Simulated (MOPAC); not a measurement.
A run for MOPAC: PM7 on C2H6 (SMILES CC), a point of a bond scan (R = 1.310 Å).

```
PM7 1SCF PRECISE CHARGE=0 THREADS=1
C2H6

C     -0.75865626 1     0.08123672 1    -0.01306026 1
C      0.75865626 1    -0.08123672 1     0.01306026 1
H     -1.31071144 1    -0.73741908 1    -0.87431839 1
H     -1.04441455 1     1.09685832 1    -0.29417772 1
H     -1.19697452 1    -0.12537619 1     0.96538764 1
H      1.04441455 1    -1.09685832 1     0.29417772 1
H      1.21870224 1     0.60097645 1     0.73077537 1
H      1.19697452 1     0.12537619 1    -0.96538764 1
```

Output:

```
*******************************************************************************
 **                                                                           **
 **                              MOPAC v23.2.5                                **
 **                                                                           **
 *******************************************************************************
 ** MOPAC's Digital Object Identifier: https://doi.org/10.5281/zenodo.6511958 **
 **                                                                           **
 ** Please cite the open-source release paper for use of this MOPAC version:  **
 ** J. E. Moussa and J. J. P. Stewart (2026)                                  **
 ** MOPAC: An open-source semiempirical molecular orbital program             **
 ** J. Open Source Softw., 11(119), 8025, https://doi.org/10.21105/joss.08025 **
 *******************************************************************************

                              PM7 CALCULATION RESULTS

 *******************************************************************************
 *  PM7        - The PM7 Hamiltonian to be used
 *
 *
 *
 *                 CHARGE ON SYSTEM = 0
 *
 *
 *
 *  PRECISE    - TIGHTER CRITERIA TO BE USED
 *  1SCF       - DO 1 SCF AND THEN STOP
 *  THREADS=1  - MULTI-THREADING NOT USED
 *  T=         - A TIME OF 172800.0 SECONDS REQUESTED
 *  DUMP=N     - RESTART FILE WRITTEN EVERY 7200.0 SECONDS REQUESTED
 *******************************************************************************
PM7 1SCF PRECISE CHARGE=0 THREADS=1
 C2H6

   ATOM   CHEMICAL          X               Y               Z
  NUMBER   SYMBOL      (ANGSTROMS)     (ANGSTROMS)     (ANGSTROMS)

     1       C         -0.75865626  *   0.08123672  *  -0.01306026  *
     2       C          0.75865626  *  -0.08123672  *   0.01306026  *
     3       H         -1.31071144  *  -0.73741908  *  -0.87431839  *
     4       H         -1.04441455  *   1.09685832  *  -0.29417772  *
     5       H         -1.19697452  *  -0.12537619  *   0.96538764  *
     6       H          1.04441455  *  -1.09685832  *   0.29417772  *
     7       H          1.21870224  *   0.60097645  *   0.73077537  *
     8       H          1.19697452  *   0.12537619  *  -0.96538764  *



          CARTESIAN COORDINATES

    NO.       ATOM           X           Y           Z

     1         C         -0.7587      0.0812     -0.0131
     2         C          0.7587     -0.0812      0.0131
     3         H         -1.3107     -0.7374     -0.8743
     4         H         -1.0444      1.0969     -0.2942
     5         H         -1.1970     -0.1254      0.9654
     6         H          1.0444     -1.0969      0.2942
     7         H          1.2187      0.6010      0.7308
     8         H          1.1970      0.1254     -0.9654

 General Reference for PM7:
 "Optimization of Parameters for Semiempirical Methods VI: More Modifications to the
 NDDO Approximations and Re-optimization of Parameters", J. J. P. Stewart, J. Mol. Mod., 1:32, 19 (2013)
 https://link.springer.com/article/10.1007/s00894-012-1667-x

           Empirical Formula: C2 H6  =     8 atoms



      MOLECULAR POINT GROUP   :   C2h


      RHF CALCULATION, NO. OF DOUBLY OCCUPIED LEVELS = 7


 -------------------------------------------------------------------------------
 PM7 1SCF PRECISE CHARGE=0 THREADS=1
 C2H6



     1SCF WAS SPECIFIED, SO BFGS WAS NOT USED
     SCF FIELD WAS ACHIEVED


                              PM7 CALCULATION
                                                       MOPAC v23.2.5 Linux




          FINAL HEAT OF FORMATION =         -6.85405 KCAL/MOL =     -28.67735 KJ/MOL


          COSMO AREA              =         77.09 SQUARE ANGSTROMS
          COSMO VOLUME            =         58.41 CUBIC ANGSTROMS

          IONIZATION POTENTIAL    =         11.521978 EV
          HOMO LUMO ENERGIES (EV) =        -11.522  4.453
          NO. OF FILLED LEVELS    =          7
          MOLECULAR WEIGHT        =         30.0694         POINT GROUP:  C2h

          MOLECULAR DIMENSIONS (Angstroms)

            Atom       Atom       Distance
            H     7    H     3     3.28109
            H     8    H     5     2.91808
            H     6    H     4     2.80886


          SCF CALCULATIONS        =          1





   ATOM   CHEMICAL          X               Y               Z
  NUMBER   SYMBOL      (ANGSTROMS)     (ANGSTROMS)     (ANGSTROMS)

     1       C         -0.75865626  *   0.08123672  *  -0.01306026  *
     2       C          0.75865626  *  -0.08123672  *   0.01306026  *
     3       H         -1.31071144  *  -0.73741908  *  -0.87431839  *
     4       H         -1.04441455  *   1.09685832  *  -0.29417772  *
     5       H         -1.19697452  *  -0.12537619  *   0.96538764  *
     6       H          1.04441455  *  -1.09685832  *   0.29417772  *
     7       H          1.21870224  *   0.60097645  *   0.73077537  *
     8       H          1.19697452  *   0.12537619  *  -0.96538764  *

                             CARTESIAN COORDINATES

   1    C       -0.758656260     0.081236720    -0.013060260
   2    C        0.758656260    -0.081236720     0.013060260
   3    H       -1.310711440    -0.737419080    -0.874318390
   4    H       -1.044414550     1.096858320    -0.294177720
   5    H       -1.196974520    -0.125376190     0.965387640
   6    H        1.044414550    -1.096858320     0.294177720
   7    H        1.218702240     0.600976450     0.730775370
   8    H        1.196974520     0.125376190    -0.965387640


           Empirical Formula: C2 H6  =     8 atoms



      MOLECULAR POINT GROUP   :   C2h


                  EIGENVALUES
 -26.64033 -20.90150 -15.04409 -14.69651 -13.03108 -11.91825 -11.52198   4.45345
   4.70825   5.71851   5.98071   6.24449   6.87319   7.13139


              NET ATOMIC CHARGES AND DIPOLE CONTRIBUTIONS

  ATOM NO.   TYPE          CHARGE      No. of ELECS.   s-Pop       p-Pop
    1          C          -0.409757        4.4098     1.07267     3.33709
    2          C          -0.423471        4.4235     1.04684     3.37663
    3          H           0.150449        0.8496     0.84955
    4          H           0.132958        0.8670     0.86704
    5          H           0.132958        0.8670     0.86704
    6          H           0.138755        0.8612     0.86125
    7          H           0.139353        0.8606     0.86065
    8          H           0.138755        0.8612     0.86125
 DIPOLE           X         Y         Z       TOTAL
 POINT-CHG.    -0.119    -0.152    -0.162     0.252
 HYBRID         0.052     0.042     0.047     0.082
 SUM           -0.067    -0.110    -0.115     0.173


          ATOMIC ORBITAL ELECTRON POPULATIONS

     Atom    s        px        py        pz
    1  C   1.07267   1.02400   1.15568   1.15741
    2  C   1.04684   1.03946   1.16799   1.16918
    3  H   0.84955
    4  H   0.86704
    5  H   0.86704
    6  H   0.86125
    7  H   0.86065
    8  H   0.86125

 **********************
 *                    *
 * JOB ENDED NORMALLY *
 *                    *
 **********************




 == MOPAC DONE ==
```

The run finished.

Cost: around 0.020 core-seconds (rough).
